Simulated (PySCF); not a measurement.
# [NO2]+ (SMILES O=[N+]=O) at B3LYP/STO-6G

Aim: the vertical ionisation energy of [NO2]+ at B3LYP/STO-6G, from 2 runs. Input form: a Python script.

The calculation is run with PySCF 2.14.0.

7 further runs of the same task are left out: 7 set aside as unsound or not needed.

## Step 1: The molecule

[NO2]+ has 3 atoms, charge +1, and is taken as a singlet. SMILES: `O=[N+]=O`. The coordinates come from a PBE0-D4/def2-TZVP relaxation.

Bond lengths: O1–N2 1.110 Å, N2–O3 1.110 Å. Angles: O1–N2–O3 180.0°.

## Step 2: A single-point energy at B3LYP/STO-6G

geometry.xyz

```xyz
3

O     -0.572980     0.927020    -0.209580
N     -0.000010    -0.000010     0.000000
O      0.572990    -0.927010     0.209580
```

calc.py

```python
# nitryl ion
from pyscf import gto, dft

mol = gto.M(
    atom='geometry.xyz',
    charge=1,
    basis='sto-6g',
    max_memory=1860,
    verbose=3,
)

mf = dft.RKS(mol, xc='b3lyp')
mf.grids.level = 5
mf.conv_tol = 1e-10
mf.kernel()
if not mf.converged:
    mf = mf.newton().run(mf.mo_coeff, mf.mo_occ)

etot = mf.e_tot
print('E = %.10f Eh' % etot)
```

Command:

```
$ OMP_NUM_THREADS=1 python calc.py
```

The program printed:

```text
converged SCF energy = -203.822946321056
E = -203.8229463211 Eh
```

It took 1.3 s on 1 thread of AMD EPYC 9R45 (Zen 5), shared host; peak memory 0.18 GiB.

## Step 3: Doublet [NO2]2+

input.py

```python
from pyscf import gto, dft

system = gto.M(
    atom=[
    ('O', (-0.572980, 0.927020, -0.209580)),
    ('N', (-0.000010, -0.000010, -0.000000)),
    ('O', (0.572990, -0.927010, 0.209580)),
],
    charge=2,
    spin=1,
    max_memory=1860,
    basis='sto-6g',
    verbose=4,
)

ks = dft.UKS(system)
ks.xc = 'b3lyp'
ks.grids.level = 5
ks.conv_tol = 1e-10
ks.kernel()
if not ks.converged:
    ks = ks.newton().run(ks.mo_coeff, ks.mo_occ)

e_tot = ks.e_tot
print('E = %.10f Eh' % e_tot)
```

Command:

```
$ OMP_NUM_THREADS=1 python input.py
```

The program printed:

```text
PySCF version 2.14.0

[INPUT] num. atoms = 3
[INPUT] num. electrons = 21
[INPUT] charge = 2
[INPUT] spin (= nelec alpha-beta = 2S) = 1
[INPUT] symmetry False subgroup None
[INPUT] Mole.unit = angstrom
[INPUT] Symbol           X                Y                Z      unit          X                Y                Z       unit  Magmom
[INPUT]  1 O     -0.572980000000   0.927020000000  -0.209580000000 AA   -1.082775274853   1.751813911994  -0.396048801186 Bohr   0.0
[INPUT]  2 N     -0.000010000000  -0.000010000000   0.000000000000 AA   -0.000018897261  -0.000018897261   0.000000000000 Bohr   0.0
[INPUT]  3 O      0.572990000000  -0.927010000000   0.209580000000 AA    1.082794172115  -1.751795014733   0.396048801186 Bohr   0.0

nuclear repulsion = 68.6641622036056
number of shells = 9
number of NR pGTOs = 90
number of NR cGTOs = 15
basis = sto-6g
ecp = {}

******** <class 'pyscf.dft.uks.UKS'> ********
method = UKS
initial guess = minao
damping factor = 0
level_shift factor = 0
DIIS = <class 'pyscf.scf.diis.CDIIS'>
diis_start_cycle = 1
diis_space = 8
diis_damp = 0
SCF conv_tol = 1e-10
SCF conv_tol_grad = None
SCF max_cycles = 50
direct_scf = True
direct_scf_tol = 1e-13
number electrons alpha = 11  beta = 10
XC library pyscf.dft.libxc version 7.0.0
    S. Lehtola, C. Steigemann, M. J.T. Oliveira, and M. A.L. Marques.,  SoftwareX 7, 1–5 (2018)
XC functionals = b3lyp
    P. J. Stephens, F. J. Devlin, C. F. Chabalowski, and M. J. Frisch.,  J. Phys. Chem. 98, 11623 (1994)
radial grids:
    Treutler-Ahlrichs [JCP 102, 346 (1995); DOI:10.1063/1.469408] (M4) radial grids

becke partition: Becke, JCP 88, 2547 (1988); DOI:10.1063/1.454033
pruning grids: <function nwchem_prune>
grids dens level: 5
symmetrized grids: False
atomic radii adjust function: <function treutler_atomic_radii_adjust>
small_rho_cutoff = 0
Set gradient conv threshold to 1e-05
tot grids = 128072
init E= -205.398080960884
[... the frontier-level lines of each cycle are left out ...]


cycle= 1 E= -202.712463622694  delta_E= 2.69  |g|= 0.564  |ddm|= 2.18
cycle= 2 E= -202.532151864504  delta_E= 0.18  |g|= 0.824  |ddm|= 1.72
cycle= 3 E= -202.894094908656  delta_E= -0.362  |g|= 0.0215  |ddm|= 0.992
cycle= 4 E= -202.894740492646  delta_E= -0.000646  |g|= 0.00615  |ddm|= 0.0424
cycle= 5 E= -202.894833402879  delta_E= -9.29e-05  |g|= 0.00114  |ddm|= 0.0219
cycle= 6 E= -202.894835957551  delta_E= -2.55e-06  |g|= 0.000969  |ddm|= 0.00487
cycle= 7 E= -202.894836400108  delta_E= -4.43e-07  |g|= 0.000421  |ddm|= 0.00135
cycle= 8 E= -202.894836523946  delta_E= -1.24e-07  |g|= 3.61e-05  |ddm|= 0.000659
cycle= 9 E= -202.894836524653  delta_E= -7.07e-10  |g|= 2.94e-06  |ddm|= 4.47e-05
cycle= 10 E= -202.894836524659  delta_E= -5.34e-12  |g|= 8.1e-07  |ddm|= 5.35e-06
Extra cycle  E= -202.894836524658  delta_E= 3.41e-13  |g|= 1.3e-06  |ddm|= 2.12e-06
converged SCF energy = -202.894836524658  <S^2> = 0.77997308  2S+1 = 2.0297518
E = -202.8948365247 Eh
```

Run time: 1.9 s. Hardware: 1 thread of AMD EPYC 9R45 (Zen 5), shared host; peak memory 0.18 GiB.

## Step 4: Summary of results

At B3LYP/STO-6G:

| quantity | value |
| --- | --- |
| singlet [NO2]+: total energy | -203.82295 Eh |
| singlet [NO2]+: HOMO energy | -20.37 eV |
| singlet [NO2]+: LUMO energy | -11.38 eV |
| singlet [NO2]+: HOMO–LUMO gap | 8.99 eV |
| doublet [NO2]2+: total energy | -202.89484 Eh |
| doublet [NO2]2+: HOMO energy (highest over α and β) | -33.17 eV |
| doublet [NO2]2+: LUMO energy (lowest over α and β) | -30.03 eV |
| doublet [NO2]2+: ⟨S²⟩ | 0.780 |
| vertical ionisation energy (to the doublet dication) | 25.255 eV |

The vertical ionisation energy comes to 25.26 eV (2437 kJ/mol). The negative HOMO energy of the first species, 20.37 eV, lies 4.89 eV below that difference. In a minimal basis such a difference can be off by several eV, whatever the method.
